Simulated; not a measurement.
# AlN2H (triplet): PBE, BLYP, r2SCAN, B97M-V, PBE0, B3LYP over vertical spin and charge gaps, def2-QZVPP, part 2 of 3

Gaussian basis; def2-QZVPP, all electrons in the functionals.

## 14. r2SCAN, charge 0, quintet

Input file in.yaml:

```yaml
crystal:
  periodic: [false, false, false]
  atoms:
    - {symbol: Al, position_ang: [0.000000, -0.079269, 1.203465]}
    - {symbol: N, position_ang: [0.000000, 0.413422, -0.609656]}
    - {symbol: N, position_ang: [0.000000, -0.362251, -1.647435]}
    - {symbol: H, position_ang: [0.000000, 1.410865, -0.850200]}
basis:
  gaussian: {orbitals: "def2-QZVPP.json"}
magnetization: {spin_polarized: true, initial_magnetization: 4}
hamiltonian: {xc: {name: r2SCAN}}
```

Launch:

```
$ dft run in.yaml --threads 1 --pin off --events-out ev --progress --plain --max-ram 2393MiB
```

Standard output, cut to the lines that bear on the results:

```text
Functional definition: r2SCAN
  name "r2SCAN"
  cite "Furness, Kaplan, Ning, Perdew & Sun, J. Phys. Chem. Lett. 11, 8208 (2020) doi:10.1021/acs.jpclett.0c02405"
  cite "Furness, Kaplan, Ning, Perdew & Sun, J. Phys. Chem. Lett. 11, 9248 (2020) doi:10.1021/acs.jpclett.0c03077"
  parent r2scan
[...]
754 factors; their error is unknown
[...]
mean field -9587.40195193 eV, -352.3305231589 hartree, gradient 8.4e-5 eV, S^2 6.019208; 3 other end points of the search recorded, 0 dependent functions left out
reference -9587.40197476 eV, -352.3305239979 hartree; 16, 12 occupied and 198, 202 virtual orbitals, 754 factors
Total energy: -9587.40197476 eV, -352.3305239979 hartree
```

It took 20 s on 1 thread of Arm Neoverse V2, shared host; peak memory 0.46 GiB.

From the report: ⟨S²⟩ of the determinant 6.019 (pure quintet: 6.00).

From charge 0, triplet: +51.6 kcal/mol.

## 15. r2SCAN, charge 1, doublet

in.yaml: that of step 14 with these lines changed.

```diff
@@ -9,3 +9,4 @@
   gaussian: {orbitals: "def2-QZVPP.json"}
-magnetization: {spin_polarized: true, initial_magnetization: 4}
+total_charge: 1
+magnetization: {spin_polarized: true, initial_magnetization: 1}
 hamiltonian: {xc: {name: r2SCAN}}
```

The command is unchanged.

Standard output, cut to the lines that bear on the results:

```text
Functional definition: r2SCAN
  name "r2SCAN"
  cite "Furness, Kaplan, Ning, Perdew & Sun, J. Phys. Chem. Lett. 11, 8208 (2020) doi:10.1021/acs.jpclett.0c02405"
  cite "Furness, Kaplan, Ning, Perdew & Sun, J. Phys. Chem. Lett. 11, 9248 (2020) doi:10.1021/acs.jpclett.0c03077"
  parent r2scan
[...]
754 factors; their error is unknown
[...]
mean field -9581.85470408 eV, -352.1266655605 hartree, gradient 1.8e-5 eV, S^2 0.765669; 13 other end points of the search recorded, 0 dependent functions left out
reference -9581.85471895 eV, -352.1266661071 hartree; 14, 13 occupied and 200, 201 virtual orbitals, 754 factors
Total energy: -9581.85471895 eV, -352.1266661071 hartree
```

It took 73 s on 1 thread of Arm Neoverse V2, shared host; peak memory 0.61 GiB.

From the report: ⟨S²⟩ of the determinant 0.766 (pure doublet: 0.75).

From charge 0, triplet: +179.5 kcal/mol.

## 16. r2SCAN, charge 1, quartet

in.yaml: that of step 15 with these lines changed.

```diff
@@ -10,3 +10,3 @@
 total_charge: 1
-magnetization: {spin_polarized: true, initial_magnetization: 1}
+magnetization: {spin_polarized: true, initial_magnetization: 3}
 hamiltonian: {xc: {name: r2SCAN}}
```

Launched as before.

Standard output, cut to the lines that bear on the results:

```text
Functional definition: r2SCAN
  name "r2SCAN"
  cite "Furness, Kaplan, Ning, Perdew & Sun, J. Phys. Chem. Lett. 11, 8208 (2020) doi:10.1021/acs.jpclett.0c02405"
  cite "Furness, Kaplan, Ning, Perdew & Sun, J. Phys. Chem. Lett. 11, 9248 (2020) doi:10.1021/acs.jpclett.0c03077"
  parent r2scan
[...]
754 factors; their error is unknown
[...]
mean field -9580.80718140 eV, -352.0881698123 hartree, gradient 7.8e-5 eV, S^2 3.776855; 3 other end points of the search recorded, 0 dependent functions left out
reference -9580.80719664 eV, -352.0881703722 hartree; 15, 12 occupied and 199, 202 virtual orbitals, 754 factors
Total energy: -9580.80719664 eV, -352.0881703722 hartree
```

It took 20 s on 1 thread of Arm Neoverse V2, shared host; peak memory 0.45 GiB.

From the report: ⟨S²⟩ of the determinant 3.777 (pure quartet: 3.75).

From charge 0, triplet: +203.7 kcal/mol.

## 17. B97M-V, charge 0, triplet

in.yaml: that of step 16 with these lines changed.

```diff
@@ -9,4 +9,3 @@
   gaussian: {orbitals: "def2-QZVPP.json"}
-total_charge: 1
-magnetization: {spin_polarized: true, initial_magnetization: 3}
-hamiltonian: {xc: {name: r2SCAN}}
+magnetization: {spin_polarized: true, initial_magnetization: 2}
+hamiltonian: {xc: {name: B97M-V}}
```

Same command.

Standard output, cut to the lines that bear on the results:

```text
Functional definition: B97M-V
  name "B97M-V"
  cite "Mardirossian & Head-Gordon, J. Chem. Phys. 142, 074111 (2015) doi:10.1063/1.4907719"
  cite "Becke, J. Chem. Phys. 107, 8554 (1997) doi:10.1063/1.475007"
  cite "Vydrov & Van Voorhis, J. Chem. Phys. 133, 244103 (2010) doi:10.1063/1.3521275"
  # Of w^i u^j: cxij and so on, Table III.
[...]
  gx(w, u) = cx00 + cx01*u + cx02*u^2 + (cx10 + cx11*u)*w
[...]
  gos(w, u) = cos00 + cos01*u + cos03*u^3 + cos10*w + cos32*w^3*u^2
[...]
      + integral(e_c_pw_mod_opposite_spin*gos(b97_w_opposite, b97_u_opposite)) + vv10(b, c)
754 factors; their error is unknown
[...]
mean field -9589.80750305 eV, -352.4189255320 hartree, gradient 8.7e-5 eV, S^2 2.012810; 3 other end points of the search recorded, 0 dependent functions left out
reference -9589.80756333 eV, -352.4189277473 hartree; 15, 13 occupied and 199, 201 virtual orbitals, 754 factors
Total energy: -9589.80756333 eV, -352.4189277473 hartree
```

It took 54 s on 1 thread of Arm Neoverse V2, shared host; peak memory 0.6 GiB.

From the report: ⟨S²⟩ of the determinant 2.013 (pure triplet: 2.00).

## 18. B97M-V, charge 0, singlet

in.yaml: that of step 17 with these lines changed.

```diff
@@ -9,3 +9,3 @@
   gaussian: {orbitals: "def2-QZVPP.json"}
-magnetization: {spin_polarized: true, initial_magnetization: 2}
+magnetization: {spin_polarized: true, initial_magnetization: 0}
 hamiltonian: {xc: {name: B97M-V}}
```

The command is unchanged.

Standard output, cut to the lines that bear on the results:

```text
Functional definition: B97M-V
  name "B97M-V"
  cite "Mardirossian & Head-Gordon, J. Chem. Phys. 142, 074111 (2015) doi:10.1063/1.4907719"
  cite "Becke, J. Chem. Phys. 107, 8554 (1997) doi:10.1063/1.475007"
  cite "Vydrov & Van Voorhis, J. Chem. Phys. 133, 244103 (2010) doi:10.1063/1.3521275"
  # Of w^i u^j: cxij and so on, Table III.
[...]
  gx(w, u) = cx00 + cx01*u + cx02*u^2 + (cx10 + cx11*u)*w
[...]
  gos(w, u) = cos00 + cos01*u + cos03*u^3 + cos10*w + cos32*w^3*u^2
[...]
      + integral(e_c_pw_mod_opposite_spin*gos(b97_w_opposite, b97_u_opposite)) + vv10(b, c)
754 factors; their error is unknown
[...]
mean field -9589.69706301 eV, -352.4148669354 hartree, gradient 1.5e-5 eV, S^2 0.602466; 14 other end points of the search recorded, 0 dependent functions left out
reference -9589.69712000 eV, -352.4148690297 hartree; 14, 14 occupied and 200, 200 virtual orbitals, 754 factors
Total energy: -9589.69712000 eV, -352.4148690297 hartree
```

Run time: 2.1 min. Hardware: 1 thread of Arm Neoverse V2, shared host; peak memory 0.63 GiB.

From the report: ⟨S²⟩ of the determinant 0.602 (pure singlet: 0.00). The determinant is far from a pure spin state, so its energy mixes those of several spin states (harmless only where they are near-degenerate, as at dissociation).

From charge 0, triplet: +2.5 kcal/mol.

## 19. B97M-V, charge 0, quintet

in.yaml: that of step 18 with these lines changed.

```diff
@@ -9,3 +9,3 @@
   gaussian: {orbitals: "def2-QZVPP.json"}
-magnetization: {spin_polarized: true, initial_magnetization: 0}
+magnetization: {spin_polarized: true, initial_magnetization: 4}
 hamiltonian: {xc: {name: B97M-V}}
```

Same command.

Standard output, cut to the lines that bear on the results:

```text
Functional definition: B97M-V
  name "B97M-V"
  cite "Mardirossian & Head-Gordon, J. Chem. Phys. 142, 074111 (2015) doi:10.1063/1.4907719"
  cite "Becke, J. Chem. Phys. 107, 8554 (1997) doi:10.1063/1.475007"
  cite "Vydrov & Van Voorhis, J. Chem. Phys. 133, 244103 (2010) doi:10.1063/1.3521275"
  # Of w^i u^j: cxij and so on, Table III.
[...]
  gx(w, u) = cx00 + cx01*u + cx02*u^2 + (cx10 + cx11*u)*w
[...]
  gos(w, u) = cos00 + cos01*u + cos03*u^3 + cos10*w + cos32*w^3*u^2
[...]
      + integral(e_c_pw_mod_opposite_spin*gos(b97_w_opposite, b97_u_opposite)) + vv10(b, c)
754 factors; their error is unknown
[...]
mean field -9587.04504575 eV, -352.3174070988 hartree, gradient 2.4e-5 eV, S^2 6.014035; 3 other end points of the search recorded, 0 dependent functions left out
reference -9587.04511512 eV, -352.3174096481 hartree; 16, 12 occupied and 198, 202 virtual orbitals, 754 factors
Total energy: -9587.04511512 eV, -352.3174096481 hartree
```

It took 38 s on 1 thread of Arm Neoverse V2, shared host; peak memory 0.53 GiB.

From the report: ⟨S²⟩ of the determinant 6.014 (pure quintet: 6.00).

From charge 0, triplet: +63.7 kcal/mol.

## 20. B97M-V, charge 1, doublet

in.yaml: that of step 19 with these lines changed.

```diff
@@ -9,3 +9,4 @@
   gaussian: {orbitals: "def2-QZVPP.json"}
-magnetization: {spin_polarized: true, initial_magnetization: 4}
+total_charge: 1
+magnetization: {spin_polarized: true, initial_magnetization: 1}
 hamiltonian: {xc: {name: B97M-V}}
```

The command is unchanged.

Standard output, cut to the lines that bear on the results:

```text
Functional definition: B97M-V
  name "B97M-V"
  cite "Mardirossian & Head-Gordon, J. Chem. Phys. 142, 074111 (2015) doi:10.1063/1.4907719"
  cite "Becke, J. Chem. Phys. 107, 8554 (1997) doi:10.1063/1.475007"
  cite "Vydrov & Van Voorhis, J. Chem. Phys. 133, 244103 (2010) doi:10.1063/1.3521275"
  # Of w^i u^j: cxij and so on, Table III.
[...]
  gx(w, u) = cx00 + cx01*u + cx02*u^2 + (cx10 + cx11*u)*w
[...]
  gos(w, u) = cos00 + cos01*u + cos03*u^3 + cos10*w + cos32*w^3*u^2
[...]
      + integral(e_c_pw_mod_opposite_spin*gos(b97_w_opposite, b97_u_opposite)) + vv10(b, c)
754 factors; their error is unknown
[...]
mean field -9582.15730823 eV, -352.1377860580 hartree, gradient 1.6e-5 eV, S^2 0.762807; 10 other end points of the search recorded, 0 dependent functions left out
reference -9582.15736332 eV, -352.1377880826 hartree; 14, 13 occupied and 200, 201 virtual orbitals, 754 factors
Total energy: -9582.15736332 eV, -352.1377880826 hartree
```

It took 95 s on 1 thread of Arm Neoverse V2, shared host; peak memory 0.69 GiB.

From the report: ⟨S²⟩ of the determinant 0.763 (pure doublet: 0.75).

From charge 0, triplet: +176.4 kcal/mol.

## 21. B97M-V, charge 1, quartet

in.yaml: that of step 20 with these lines changed.

```diff
@@ -10,3 +10,3 @@
 total_charge: 1
-magnetization: {spin_polarized: true, initial_magnetization: 1}
+magnetization: {spin_polarized: true, initial_magnetization: 3}
 hamiltonian: {xc: {name: B97M-V}}
```

The command is unchanged.

Standard output, cut to the lines that bear on the results:

```text
Functional definition: B97M-V
  name "B97M-V"
  cite "Mardirossian & Head-Gordon, J. Chem. Phys. 142, 074111 (2015) doi:10.1063/1.4907719"
  cite "Becke, J. Chem. Phys. 107, 8554 (1997) doi:10.1063/1.475007"
  cite "Vydrov & Van Voorhis, J. Chem. Phys. 133, 244103 (2010) doi:10.1063/1.3521275"
  # Of w^i u^j: cxij and so on, Table III.
[...]
  gx(w, u) = cx00 + cx01*u + cx02*u^2 + (cx10 + cx11*u)*w
[...]
  gos(w, u) = cos00 + cos01*u + cos03*u^3 + cos10*w + cos32*w^3*u^2
[...]
      + integral(e_c_pw_mod_opposite_spin*gos(b97_w_opposite, b97_u_opposite)) + vv10(b, c)
754 factors; their error is unknown
[...]
mean field -9580.70780463 eV, -352.0845177830 hartree, gradient 7.1e-5 eV, S^2 3.767988; 3 other end points of the search recorded, 0 dependent functions left out
reference -9580.70787059 eV, -352.0845202071 hartree; 15, 12 occupied and 199, 202 virtual orbitals, 754 factors
Total energy: -9580.70787059 eV, -352.0845202071 hartree
```

Run time: 34 s. Hardware: 1 thread of Arm Neoverse V2, shared host; peak memory 0.52 GiB.

From the report: ⟨S²⟩ of the determinant 3.768 (pure quartet: 3.75).

From charge 0, triplet: +209.8 kcal/mol.

## 22. PBE0, charge 0, triplet

in.yaml: that of step 21 with these lines changed.

```diff
@@ -9,4 +9,4 @@
   gaussian: {orbitals: "def2-QZVPP.json"}
-total_charge: 1
-magnetization: {spin_polarized: true, initial_magnetization: 3}
-hamiltonian: {xc: {name: B97M-V}}
+magnetization: {spin_polarized: true, initial_magnetization: 2}
+hamiltonian: {xc: {name: PBE0}}
+output: {orbitals: {seedname: orbitals}}
```

The command is unchanged.

Standard output, cut to the lines that bear on the results:

```text
Functional definition: PBE0
  name "PBE0"
  cite "Adamo & Barone, J. Chem. Phys. 110, 6158 (1999) doi:10.1063/1.478522"
  cite "Perdew, Burke & Ernzerhof, Phys. Rev. Lett. 77, 3865 (1996) doi:10.1103/PhysRevLett.77.3865"
  parent pbe
[...]
809 factors; their error is unknown
[...]
mean field -9585.46600520 eV, -352.2593784291 hartree, gradient 4.2e-5 eV, S^2 2.012681; 2 other end points of the search recorded, 0 dependent functions left out
reference -9585.46603635 eV, -352.2593795737 hartree; 15, 13 occupied and 199, 201 virtual orbitals, 809 factors
Total energy: -9585.46603635 eV, -352.2593795737 hartree
```

It took 8 s on 1 thread of Arm Neoverse V2, shared host; peak memory 0.42 GiB.

From the report: ⟨S²⟩ of the determinant 2.013 (pure triplet: 2.00).

## 23. PBE0, charge 0, singlet

in.yaml: that of step 22 with these lines changed.

```diff
@@ -9,3 +9,3 @@
   gaussian: {orbitals: "def2-QZVPP.json"}
-magnetization: {spin_polarized: true, initial_magnetization: 2}
+magnetization: {spin_polarized: true, initial_magnetization: 0}
 hamiltonian: {xc: {name: PBE0}}
```

The command is unchanged.

Standard output, cut to the lines that bear on the results:

```text
Functional definition: PBE0
  name "PBE0"
  cite "Adamo & Barone, J. Chem. Phys. 110, 6158 (1999) doi:10.1063/1.478522"
  cite "Perdew, Burke & Ernzerhof, Phys. Rev. Lett. 77, 3865 (1996) doi:10.1103/PhysRevLett.77.3865"
  parent pbe
[...]
809 factors; their error is unknown
[...]
mean field -9585.34461299 eV, -352.2549173474 hartree, gradient 9.4e-6 eV, S^2 0.736709; 7 other end points of the search recorded, 0 dependent functions left out
reference -9585.34464266 eV, -352.2549184378 hartree; 14, 14 occupied and 200, 200 virtual orbitals, 809 factors
Total energy: -9585.34464266 eV, -352.2549184378 hartree
```

It took 25 s on 1 thread of Arm Neoverse V2, shared host; peak memory 0.61 GiB.

From the report: ⟨S²⟩ of the determinant 0.737 (pure singlet: 0.00). The determinant is far from a pure spin state, so its energy mixes those of several spin states (harmless only where they are near-degenerate, as at dissociation).

From charge 0, triplet: +2.8 kcal/mol.

## 24. PBE0, charge 0, quintet

in.yaml: that of step 23 with these lines changed.

```diff
@@ -9,3 +9,3 @@
   gaussian: {orbitals: "def2-QZVPP.json"}
-magnetization: {spin_polarized: true, initial_magnetization: 0}
+magnetization: {spin_polarized: true, initial_magnetization: 4}
 hamiltonian: {xc: {name: PBE0}}
```

Launched as before.

Standard output, cut to the lines that bear on the results:

```text
Functional definition: PBE0
  name "PBE0"
  cite "Adamo & Barone, J. Chem. Phys. 110, 6158 (1999) doi:10.1063/1.478522"
  cite "Perdew, Burke & Ernzerhof, Phys. Rev. Lett. 77, 3865 (1996) doi:10.1103/PhysRevLett.77.3865"
  parent pbe
[...]
809 factors; their error is unknown
[...]
mean field -9583.00937861 eV, -352.1690990669 hartree, gradient 4.0e-5 eV, S^2 6.015884; 1 other end points of the search recorded, 0 dependent functions left out
reference -9583.00941683 eV, -352.1691004716 hartree; 16, 12 occupied and 198, 202 virtual orbitals, 809 factors
Total energy: -9583.00941683 eV, -352.1691004716 hartree
```

It took 7 s on 1 thread of Arm Neoverse V2, shared host; peak memory 0.43 GiB.

From the report: ⟨S²⟩ of the determinant 6.016 (pure quintet: 6.00).

From charge 0, triplet: +56.7 kcal/mol.

## 25. PBE0, charge 1, doublet

in.yaml: that of step 24 with these lines changed.

```diff
@@ -9,3 +9,4 @@
   gaussian: {orbitals: "def2-QZVPP.json"}
-magnetization: {spin_polarized: true, initial_magnetization: 4}
+total_charge: 1
+magnetization: {spin_polarized: true, initial_magnetization: 1}
 hamiltonian: {xc: {name: PBE0}}
```

Same command.

Standard output, cut to the lines that bear on the results:

```text
Functional definition: PBE0
  name "PBE0"
  cite "Adamo & Barone, J. Chem. Phys. 110, 6158 (1999) doi:10.1063/1.478522"
  cite "Perdew, Burke & Ernzerhof, Phys. Rev. Lett. 77, 3865 (1996) doi:10.1103/PhysRevLett.77.3865"
  parent pbe
[...]
809 factors; their error is unknown
[...]
mean field -9577.74123286 eV, -351.9754982816 hartree, gradient 3.8e-5 eV, S^2 0.766541; 5 other end points of the search recorded, 0 dependent functions left out
reference -9577.74126093 eV, -351.9754993131 hartree; 14, 13 occupied and 200, 201 virtual orbitals, 809 factors
Total energy: -9577.74126093 eV, -351.9754993131 hartree
```

Run time: 18 s. Hardware: 1 thread of Arm Neoverse V2, shared host; peak memory 0.47 GiB.

From the report: ⟨S²⟩ of the determinant 0.767 (pure doublet: 0.75).

From charge 0, triplet: +178.1 kcal/mol.

(Part 2 of 3 ends here.)
